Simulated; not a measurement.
**P₂H₃ (doublet): one geometry, many settings at a displaced geometry (v1)**

Aim: run P₂H₃ (doublet) at one geometry under a spread of methods and options, and see what each costs and gives.

Method: the settings change from run to run; program: unnamed code, Gaussian basis.

25 further runs of the same task are left out: 11 that didn't finish, 14 set aside as unsound or not needed.

## (1) The system

The geometry is a PBE0/def2-TZVP stationary point (not a proven minimum) with its atoms shifted at random (size 0.040 Å).

5 atoms, charge 0, spin multiplicity 2.

Atoms are counted from 1 here; the program's logs count them from 0.

Bond lengths: P1–P2 2.184 Å, P1–H3 1.399 Å, P1–H4 1.455 Å, P2–H5 1.439 Å. Angles: P2–P1–H3 98.3°, P2–P1–H4 95.4°, H3–P1–H4 97.0°, P1–P2–H5 94.2°.

Geometry (Å):

```
P     0.0952    0.0565    1.0662
P    -0.0430   -0.0904   -1.1085
H    -0.9982    0.9020    1.2812
H    -0.5953   -1.1968    1.3321
H    -0.0092    1.3342   -1.3116
```

## (2) MP2 on UHF/STO-3G

Input file in.yaml:

```yaml
crystal:
  periodic: [false, false, false]
  atoms:
    - {symbol: P, position_ang: [0.095166, 0.056539, 1.066169]}
    - {symbol: P, position_ang: [-0.043008, -0.090360, -1.108528]}
    - {symbol: H, position_ang: [-0.998244, 0.901978, 1.281204]}
    - {symbol: H, position_ang: [-0.595326, -1.196840, 1.332056]}
    - {symbol: H, position_ang: [-0.009229, 1.334184, -1.311578]}
basis:
  gaussian: {orbitals: STO-3G, point_charges: [{charge: -0.50, position_ang: [3.437, -0.962, -0.985]}]}
magnetization: {spin_polarized: true, initial_magnetization: 1}
correlation: {method: mp2, electrons: outside_noble_gas}
scf: {lower_state_search: off}
```

Run with:

```sh
dft run in.yaml --threads 1 --pin off --events-out ev --progress --plain --max-ram 2393MiB
```

Standard output:

```text
Functional definition: HF
  name "HF"
  cite "Fock, Z. Phys. 61, 126 (1930) doi:10.1007/BF01340294"
  parent pbe
  exchange = exact_x
  correlation = 0
these checks for a lower state are left out or cut short: stability, starts, cluster_reference, orbital_swaps, neighbouring_geometries, increment
230 factors; integrals over basis functions are off by at most 2.2e-5 eV
mean field evaluation 1: about -18381.8349 eV, gradient 4.4e0 eV
mean field evaluation 2: about -18381.8683 eV, gradient 4.4e0 eV
mean field evaluation 4: about -18382.2111 eV, gradient 6.8e-1 eV
mean field evaluation 8: about -18382.2283 eV, gradient 5.2e-3 eV
mean field -18382.22829905 eV, -675.5344300681 hartree, gradient 7.6e-6 eV, S^2 0.760693; 0 other end points of the search recorded, 0 dependent functions left out
10 core orbitals not correlated: weight in the atoms' cores, before any rotation towards them, 1.000 or more for the frozen orbitals, at most 0.000 for the correlated occupied ones
reference -18382.22829905 eV, -675.5344300681 hartree; 7, 6 occupied and 4, 5 virtual orbitals, 230 factors
second order -1.66040024 eV of doubles, -0.00000000 eV of singles
Total energy: -18383.88869928 eV, -675.5954486513 hartree
Checks for a lower state left out: stability, starts, cluster_reference, orbital_swaps, neighbouring_geometries, increment
```

It took 0.7 s on 1 thread of Intel Xeon at 2.50GHz, shared host.

From the report: ⟨S²⟩ of the determinant 0.761 (pure doublet: 0.75).

## (3) MP2 on ROHF/6-31G*

in.yaml: that of step 2 with these lines changed.

```diff
@@ -9,5 +9,4 @@
 basis:
-  gaussian: {orbitals: STO-3G, point_charges: [{charge: -0.50, position_ang: [3.437, -0.962, -0.985]}]}
-magnetization: {spin_polarized: true, initial_magnetization: 1}
+  gaussian: {orbitals: "6-31G*"}
+magnetization: {spin_polarized: false, initial_magnetization: 1}
 correlation: {method: mp2, electrons: outside_noble_gas}
-scf: {lower_state_search: off}
```

Launched as before.

Standard output:

```text
Functional definition: HF
  name "HF"
  cite "Fock, Z. Phys. 61, 126 (1930) doi:10.1007/BF01340294"
  parent pbe
  exchange = exact_x
  correlation = 0
426 factors; integrals over basis functions are off by at most 9.9e-4 eV
mean field evaluation 1: about -18588.4232 eV, gradient 1.1e1 eV
mean field evaluation 2: about -18588.4650 eV, gradient 1.1e1 eV
mean field evaluation 4: about -18589.4372 eV, gradient 1.5e0 eV
mean field evaluation 8: about -18589.4583 eV, gradient 4.1e-2 eV
mean field -18589.45831831 eV, -683.1499928105 hartree, gradient 1.6e-6 eV, S^2 0.750000; 0 other end points of the search recorded, 0 dependent functions left out
mean field evaluation 16: about -18589.3578 eV, gradient 3.2e0 eV
10 core orbitals not correlated: weight in the atoms' cores, before any rotation towards them, 1.000 or more for the frozen orbitals, at most 0.000 for the correlated occupied ones
reference -18589.45831831 eV, -683.1499928105 hartree; 7, 6 occupied and 27, 28 virtual orbitals, 426 factors
second order -5.15933129 eV of doubles, -0.06950772 eV of singles
Total energy: -18594.68715733 eV, -683.3421491002 hartree
```

Run time: 2.5 s. Hardware: 1 thread of Intel Xeon at 2.50GHz, shared host.

## (4) MRCISD+Q(1,4)/6-31G

in.yaml: that of step 3 with these lines changed.

```diff
@@ -9,4 +9,5 @@
 basis:
-  gaussian: {orbitals: "6-31G*"}
+  gaussian: {orbitals: 6-31G}
 magnetization: {spin_polarized: false, initial_magnetization: 1}
-correlation: {method: mp2, electrons: outside_noble_gas}
+correlation: {method: fic_mrcisd_q, electrons: valence, active_space: {window: {electrons: 1, orbitals: 4}, states: [{multiplicity: 2, weights: [1, 0.5]}], root: 0}}
+accuracy: high
```

Launched as before.

Standard output:

```text
Functional definition: HF
  name "HF"
  cite "Fock, Z. Phys. 61, 126 (1930) doi:10.1007/BF01340294"
  parent pbe
  exchange = exact_x
  correlation = 0
724 factors; integrals over basis functions are off by at most 4.4e-9 eV
mean field evaluation 1: about -18586.3888 eV, gradient 9.8e0 eV
mean field evaluation 2: about -18586.3936 eV, gradient 9.8e0 eV
mean field evaluation 4: about -18587.1702 eV, gradient 1.1e0 eV
mean field evaluation 8: about -18587.1849 eV, gradient 3.6e-2 eV
mean field -18587.18488970 eV, -683.0664458500 hartree, gradient 3.1e-8 eV, S^2 0.750000; 0 other end points of the search recorded, 0 dependent functions left out
reference -18587.18488970 eV, -683.0664458500 hartree; 17, 16 occupied and 15, 16 virtual orbitals, 724 factors
state -18587.12137707 eV, -683.0641118040 hartree
state -18581.70197473 eV, -682.8649524412 hartree
contracted CI cycle   1: correlation 0.00000000 eV, 0.0000000000 hartree, residual 1.25e1 eV
contracted CI cycle   2: correlation -3.27036966 eV, -0.1201838682 hartree, residual 2.38e0 eV
contracted CI cycle   3: correlation -3.43278610 eV, -0.1261525623 hartree, residual 7.14e-1 eV
contracted CI cycle   4: correlation -3.44745434 eV, -0.1266916104 hartree, residual 1.91e-1 eV
contracted CI cycle   5: correlation -3.44869952 eV, -0.1267373697 hartree, residual 5.95e-2 eV
contracted CI cycle   6: correlation -3.44882228 eV, -0.1267418811 hartree, residual 2.08e-2 eV
contracted CI cycle   7: correlation -3.44883772 eV, -0.1267424485 hartree, residual 7.87e-3 eV
contracted CI cycle   8: correlation -3.44883981 eV, -0.1267425252 hartree, residual 2.65e-3 eV
contracted CI cycle   9: correlation -3.44884004 eV, -0.1267425338 hartree, residual 9.13e-4 eV
contracted CI cycle  10: correlation -3.44884007 eV, -0.1267425347 hartree, residual 2.90e-4 eV
contracted CI cycle  11: correlation -3.44884007 eV, -0.1267425348 hartree, residual 9.72e-5 eV
contracted CI cycle  12: correlation -3.44884007 eV, -0.1267425348 hartree, residual 3.40e-5 eV
contracted CI cycle  13: correlation -3.44884007 eV, -0.1267425348 hartree, residual 1.20e-5 eV
contracted CI cycle  14: correlation -3.44884007 eV, -0.1267425348 hartree, residual 4.07e-6 eV
contracted CI cycle  15: correlation -3.44884007 eV, -0.1267425348 hartree, residual 1.33e-6 eV
state -18587.12137707 eV, -683.0641118040 hartree; corrected -18590.88098850 eV, -683.2022749757 hartree
contracted CI cycle   1: correlation 0.00000000 eV, 0.0000000000 hartree, residual 1.25e1 eV
contracted CI cycle   2: correlation -3.55044388 eV, -0.1304764061 hartree, residual 2.53e0 eV
contracted CI cycle   3: correlation -3.76858693 eV, -0.1384930153 hartree, residual 8.40e-1 eV
contracted CI cycle   4: correlation -3.79574817 eV, -0.1394911724 hartree, residual 3.54e-1 eV
contracted CI cycle   5: correlation -3.80255049 eV, -0.1397411530 hartree, residual 2.02e-1 eV
contracted CI cycle   6: correlation -3.80506870 eV, -0.1398336957 hartree, residual 1.37e-1 eV
contracted CI cycle   7: correlation -3.80696133 eV, -0.1399032484 hartree, residual 1.48e-1 eV
contracted CI cycle   8: correlation -3.80869158 eV, -0.1399668338 hartree, residual 1.26e-1 eV
contracted CI cycle   9: correlation -3.80941711 eV, -0.1399934967 hartree, residual 6.44e-2 eV
contracted CI cycle  10: correlation -3.80961040 eV, -0.1400006001 hartree, residual 3.48e-2 eV
contracted CI cycle  11: correlation -3.80967009 eV, -0.1400027934 hartree, residual 1.78e-2 eV
contracted CI cycle  12: correlation -3.80968376 eV, -0.1400032960 hartree, residual 7.77e-3 eV
contracted CI cycle  13: correlation -3.80968647 eV, -0.1400033954 hartree, residual 3.58e-3 eV
contracted CI cycle  14: correlation -3.80968702 eV, -0.1400034155 hartree, residual 1.61e-3 eV
contracted CI cycle  15: correlation -3.80968711 eV, -0.1400034192 hartree, residual 6.38e-4 eV
contracted CI cycle  16: correlation -3.80968713 eV, -0.1400034197 hartree, residual 2.28e-4 eV
contracted CI cycle  17: correlation -3.80968713 eV, -0.1400034198 hartree, residual 8.84e-5 eV
contracted CI cycle  18: correlation -3.80968713 eV, -0.1400034198 hartree, residual 3.98e-5 eV
contracted CI cycle  19: correlation -3.80968713 eV, -0.1400034198 hartree, residual 2.55e-5 eV
contracted CI cycle  20: correlation -3.80968713 eV, -0.1400034198 hartree, residual 2.79e-5 eV
contracted CI cycle  21: correlation -3.80968713 eV, -0.1400034198 hartree, residual 2.50e-5 eV
contracted CI cycle  22: correlation -3.80968713 eV, -0.1400034198 hartree, residual 1.32e-5 eV
contracted CI cycle  23: correlation -3.80968713 eV, -0.1400034198 hartree, residual 6.01e-6 eV
contracted CI cycle  24: correlation -3.80968713 eV, -0.1400034198 hartree, residual 2.49e-6 eV
contracted CI cycle  25: correlation -3.80968713 eV, -0.1400034198 hartree, residual 8.66e-7 eV
contracted CI cycle  26: correlation -3.80968713 eV, -0.1400034198 hartree, residual 3.14e-7 eV
state -18581.70197473 eV, -682.8649524412 hartree; corrected -18586.17190111 eV, -683.0292192062 hartree
WARN: 2 active orbitals are nearly empty or full. The corrections depend on them more than the energy does, and are more stable in an active space without them
Total energy: -18590.88098850 eV, -683.2022749757 hartree
```

Run time: 7 s. Hardware: 1 thread of Intel Xeon at 2.50GHz, shared host.

From the report: 4 determinants; active occupations (of the averaged states) 0.67, 0.33, 0.00, 0.00. The report marks this result as in doubt.

## (5) CASCI(1,2)/STO-3G

in.yaml: that of step 4 with these lines changed.

```diff
@@ -9,5 +9,5 @@
 basis:
-  gaussian: {orbitals: 6-31G}
+  gaussian: {orbitals: STO-3G, fitting: {mean_field: def2-universal-jkfit}}
 magnetization: {spin_polarized: false, initial_magnetization: 1}
-correlation: {method: fic_mrcisd_q, electrons: valence, active_space: {window: {electrons: 1, orbitals: 4}, states: [{multiplicity: 2, weights: [1, 0.5]}], root: 0}}
-accuracy: high
+correlation: {active_space: {window: {electrons: 1, orbitals: 2}, fixed_orbitals: true}}
+output: {forces: true}
```

The command is unchanged.

Standard output:

```text
Functional definition: HF
  name "HF"
  cite "Fock, Z. Phys. 61, 126 (1930) doi:10.1007/BF01340294"
  parent pbe
  exchange = exact_x
  correlation = 0
310 factors; integrals over basis functions are off by at most 8.1e-3 eV
mean field evaluation 1: about -18381.8146 eV, gradient 5.3e0 eV
mean field evaluation 2: about -18382.1368 eV, gradient 2.1e0 eV
mean field evaluation 4: about -18382.1613 eV, gradient 1.1e-1 eV
mean field -18382.16142145 eV, -675.5319723619 hartree, gradient 1.1e-6 eV, S^2 0.750000; 0 other end points of the search recorded, 0 dependent functions left out
reference -18382.16142145 eV, -675.5319723619 hartree; 17, 16 occupied and 4, 5 virtual orbitals, 310 factors
state -18382.16142145 eV, -675.5319723619 hartree
the calculation of the forces begins
Total energy: -18382.16142145 eV, -675.5319723619 hartree
Atom 0 at     0.095166     0.056539     1.066169 Å, force    -0.982812    -1.499926     0.054300 eV/Å
Atom 1 at    -0.043008    -0.090360    -1.108528 Å, force    -0.034349     1.528003     0.135924 eV/Å
Atom 2 at    -0.998244     0.901978     1.281204 Å, force     0.214325    -0.604528    -0.141430 eV/Å
Atom 3 at    -0.595326    -1.196840     1.332056 Å, force     0.798169     2.043841    -0.308749 eV/Å
Atom 4 at    -0.009229     1.334184    -1.311578 Å, force     0.004667    -1.467390     0.259956 eV/Å
Dipole moment:    -0.115593     0.054401    -0.028472 e Å
```

Run time: 0.75 s. Hardware: 1 thread of Intel Xeon at 2.50GHz, shared host.

From the report: 2 determinants; active occupations 1.00, 0.00. With so small a space the active step adds no correlation: the energy is the mean field's.

## (6) BCCD on UHF/cc-pVDZ

Input file in.yaml:

```yaml
crystal:
  periodic: [false, false, false]
  atoms:
    - {symbol: P, position_ang: [0.095166, 0.056539, 1.066169]}
    - {symbol: P, position_ang: [-0.043008, -0.090360, -1.108528]}
    - {symbol: H, position_ang: [-0.998244, 0.901978, 1.281204]}
    - {symbol: H, position_ang: [-0.595326, -1.196840, 1.332056]}
    - {symbol: H, position_ang: [-0.009229, 1.334184, -1.311578]}
basis:
  gaussian: {orbitals: cc-pVDZ, fitting: {mean_field: def2-universal-jkfit}}
magnetization: {spin_polarized: true, initial_magnetization: 1}
correlation: {method: bccd, electrons: valence}
accuracy: high
```

Launched as before.

Standard output:

```text
Functional definition: HF
  name "HF"
  cite "Fock, Z. Phys. 61, 126 (1930) doi:10.1007/BF01340294"
  parent pbe
  exchange = exact_x
  correlation = 0
310 factors; integrals over basis functions are off by at most 4.1e-1 eV
mean field evaluation 1: about -18589.6886 eV, gradient 8.3e0 eV
mean field evaluation 2: about -18590.5412 eV, gradient 3.2e0 eV
mean field evaluation 4: about -18590.7477 eV, gradient 5.7e-1 eV
mean field evaluation 8: about -18590.7612 eV, gradient 2.6e-8 eV
mean field evaluation 16: about -18588.0126 eV, gradient 1.5e0 eV
mean field evaluation 32: about -18587.8503 eV, gradient 4.4e0 eV
mean field -18590.76119687 eV, -683.1978727145 hartree, gradient 2.6e-8 eV, S^2 0.765465; 1 other end points of the search recorded, 0 dependent functions left out
determinant -18590.76119687 eV, -683.1978727145 hartree, with singles and doubles -18598.03477779 eV, -683.4651718831 hartree
determinant -18588.03173214 eV, -683.0975667356 hartree, with singles and doubles -18595.37705826 eV, -683.3675024918 hartree
10 core orbitals not correlated: weight in the atoms' cores, before any rotation towards them, 1.000 or more for the frozen orbitals, at most 0.000 for the correlated occupied ones
reference -18590.76119687 eV, -683.1978727145 hartree; 7, 6 occupied and 34, 35 virtual orbitals, 310 factors
second order -6.10483848 eV of doubles, -0.00000000 eV of singles
cycle   1  -7.26463201 eV  change    8.9e-3 eV  update   4.5e-3
cycle   2  -7.26397890 eV  change    6.5e-4 eV  update   1.5e-3
cycle   3  -7.26317737 eV  change    8.0e-4 eV  update   1.1e-3
cycle   4  -7.26314005 eV  change    3.7e-5 eV  update   6.4e-4
cycle   5  -7.26328569 eV  change   -1.5e-4 eV  update   2.6e-4
cycle   6  -7.26325860 eV  change    2.7e-5 eV  update   1.3e-4
cycle   7  -7.26325752 eV  change    1.1e-6 eV  update   6.7e-5
cycle   8  -7.26326445 eV  change   -6.9e-6 eV  update   3.0e-5
cycle   9  -7.26325991 eV  change    4.5e-6 eV  update   1.1e-5
cycle  10  -7.26325990 eV  change    1.3e-8 eV  update   3.9e-6
cycle  11  -7.26326096 eV  change   -1.1e-6 eV  update   1.6e-6
cycle  12  -7.26326112 eV  change   -1.6e-7 eV  update   6.3e-7
cycle  13  -7.26326113 eV  change   -1.8e-8 eV  update   2.6e-7
cycle  14  -7.26326111 eV  change    2.0e-8 eV  update   1.2e-7
cycle  15  -7.26326111 eV  change    7.6e-9 eV  update   5.7e-8
cycle  16  -7.26326111 eV  change   -8.0e-9 eV  update   3.5e-8
cycle  17  -7.26326112 eV  change   -5.3e-9 eV  update   2.4e-8
cycle  18  -7.26326112 eV  change    1.2e-9 eV  update   9.0e-8
cycle  19  -7.26326111 eV  change    5.2e-9 eV  update   2.6e-8
cycle  20  -7.26326111 eV  change    1.4e-9 eV  update   6.8e-9
cycle  21  -7.26326111 eV  change   6.6e-10 eV  update   2.5e-9
cycle  22  -7.26326111 eV  change  -1.1e-10 eV  update  9.8e-10
Total energy: -18598.02445798 eV, -683.4647926372 hartree
```

Run time: 11 s. Hardware: 1 thread of Intel Xeon at 2.50GHz, shared host.

From the report: ⟨S²⟩ of the determinant 0.765 (pure doublet: 0.75); correlation -7.2633 eV; largest double amplitude 0.04.

## (7) CCSD(T) on ROHF/cc-pVDZ

in.yaml: that of step 6 with these lines changed.

```diff
@@ -9,5 +9,6 @@
 basis:
-  gaussian: {orbitals: cc-pVDZ, fitting: {mean_field: def2-universal-jkfit}}
-magnetization: {spin_polarized: true, initial_magnetization: 1}
-correlation: {method: bccd, electrons: valence}
+  gaussian: {orbitals: cc-pVDZ}
+magnetization: {spin_polarized: false, initial_magnetization: 1}
+correlation: {method: ccsd_t, electrons: outside_noble_gas, diis_vectors: 4}
 accuracy: high
+output: {forces: true}
```

Same command.

Standard output:

```text
Functional definition: HF
  name "HF"
  cite "Fock, Z. Phys. 61, 126 (1930) doi:10.1007/BF01340294"
  parent pbe
  exchange = exact_x
  correlation = 0
1148 factors; integrals over basis functions are off by at most 3.6e-9 eV
mean field evaluation 1: about -18589.6546 eV, gradient 1.1e1 eV
mean field evaluation 2: about -18589.6852 eV, gradient 1.1e1 eV
mean field evaluation 4: about -18590.6135 eV, gradient 1.5e0 eV
mean field evaluation 8: about -18590.6346 eV, gradient 1.3e-1 eV
mean field evaluation 16: about -18590.6348 eV, gradient 2.1e-8 eV
mean field evaluation 32: about -18588.5278 eV, gradient 9.7e0 eV
mean field -18590.63481167 eV, -683.1932281439 hartree, gradient 2.1e-8 eV, S^2 0.750000; 1 other end points of the search recorded, 0 dependent functions left out
mean field evaluation 64: about -18590.7619 eV, gradient 2.1e-4 eV
determinant -18590.63481167 eV, -683.1932281439 hartree, with singles and doubles -18598.03409859 eV, -683.4651469228 hartree
determinant -18587.83950387 eV, -683.0905024770 hartree, with singles and doubles -18595.35879101 eV, -683.3668311827 hartree
10 core orbitals not correlated: weight in the atoms' cores, before any rotation towards them, 1.000 or more for the frozen orbitals, at most 0.000 for the correlated occupied ones
reference -18590.63481167 eV, -683.1932281439 hartree; 7, 6 occupied and 34, 35 virtual orbitals, 1148 factors
second order -6.18338722 eV of doubles, -0.07320557 eV of singles
cycle   1  -7.39922053 eV  change    6.6e-5 eV  update   1.1e-3
cycle   2  -7.39941739 eV  change   -2.0e-4 eV  update   8.1e-4
cycle   3  -7.39913009 eV  change    2.9e-4 eV  update   3.3e-4
cycle   4  -7.39927745 eV  change   -1.5e-4 eV  update   1.6e-4
cycle   5  -7.39947564 eV  change   -2.0e-4 eV  update   5.8e-5
cycle   6  -7.39947552 eV  change    1.2e-7 eV  update   2.9e-5
cycle   7  -7.39944307 eV  change    3.2e-5 eV  update   1.3e-5
cycle   8  -7.39942350 eV  change    2.0e-5 eV  update   4.8e-6
cycle   9  -7.39942539 eV  change   -1.9e-6 eV  update   1.8e-6
cycle  10  -7.39942690 eV  change   -1.5e-6 eV  update   7.8e-7
cycle  11  -7.39942734 eV  change   -4.4e-7 eV  update   4.7e-7
cycle  12  -7.39942725 eV  change    8.8e-8 eV  update   2.9e-7
cycle  13  -7.39942703 eV  change    2.1e-7 eV  update   1.4e-7
cycle  14  -7.39942696 eV  change    7.2e-8 eV  update   7.8e-8
cycle  15  -7.39942696 eV  change   5.5e-10 eV  update   4.5e-8
cycle  16  -7.39942696 eV  change   -2.2e-9 eV  update   3.1e-8
cycle  17  -7.39942695 eV  change    8.2e-9 eV  update   2.3e-8
cycle  18  -7.39942682 eV  change    1.4e-7 eV  update   1.1e-7
cycle  19  -7.39942679 eV  change    2.4e-8 eV  update   3.3e-8
cycle  20  -7.39942679 eV  change    1.5e-9 eV  update   1.2e-8
cycle  21  -7.39942679 eV  change    2.8e-9 eV  update   5.6e-9
cycle  22  -7.39942679 eV  change   6.9e-10 eV  update   2.7e-9
cycle  23  -7.39942679 eV  change   4.3e-10 eV  update   1.0e-9
perturbative correction -0.22196087 eV, -0.0081569117 hartree
the calculation of the forces begins
Total energy: -18598.25619933 eV, -683.4733089745 hartree
Atom 0 at     0.095166     0.056539     1.066169 Å, force     0.428109    -0.744232     0.545818 eV/Å
Atom 1 at    -0.043008    -0.090360    -1.108528 Å, force    -0.044906    -0.061229    -0.780419 eV/Å
Atom 2 at    -0.998244     0.901978     1.281204 Å, force    -0.614255     0.335354     0.181866 eV/Å
Atom 3 at    -0.595326    -1.196840     1.332056 Å, force     0.194140     0.514578    -0.044272 eV/Å
Atom 4 at    -0.009229     1.334184    -1.311578 Å, force     0.036912    -0.044472     0.097006 eV/Å
Dipole moment:    -0.142908     0.091688     0.085821 e Å
```

Wall time 39 s (1 thread of Intel Xeon at 2.50GHz, shared host); peak memory 0.3 GiB.

From the report: correlation -7.6214 eV; T1 0.020; largest double amplitude 0.04.

## (8) MP2 on ROHF/cc-pVDZ

in.yaml: that of step 7 with these lines changed.

```diff
@@ -11,4 +11,2 @@
 magnetization: {spin_polarized: false, initial_magnetization: 1}
-correlation: {method: ccsd_t, electrons: outside_noble_gas, diis_vectors: 4}
-accuracy: high
-output: {forces: true}
+correlation: {method: mp2, electrons: all}
```

Launched as before.

Standard output:

```text
Functional definition: HF
  name "HF"
  cite "Fock, Z. Phys. 61, 126 (1930) doi:10.1007/BF01340294"
  parent pbe
  exchange = exact_x
  correlation = 0
517 factors; integrals over basis functions are off by at most 1.2e-3 eV
mean field evaluation 1: about -18589.6579 eV, gradient 1.1e1 eV
mean field evaluation 2: about -18589.6842 eV, gradient 1.1e1 eV
mean field evaluation 4: about -18590.6134 eV, gradient 1.5e0 eV
mean field evaluation 8: about -18590.6345 eV, gradient 1.3e-1 eV
mean field -18590.63473439 eV, -683.1932253039 hartree, gradient 9.0e-7 eV, S^2 0.750000; 0 other end points of the search recorded, 0 dependent functions left out
mean field evaluation 16: about -18589.6913 eV, gradient 8.3e0 eV
reference -18590.63473439 eV, -683.1932253039 hartree; 17, 16 occupied and 34, 35 virtual orbitals, 517 factors
second order -6.57834083 eV of doubles, -0.07343817 eV of singles
Total energy: -18597.28651339 eV, -683.4376736737 hartree
```

Wall time 2.3 s (1 thread of Intel Xeon at 2.50GHz, shared host).

[end of part 1 of 2]
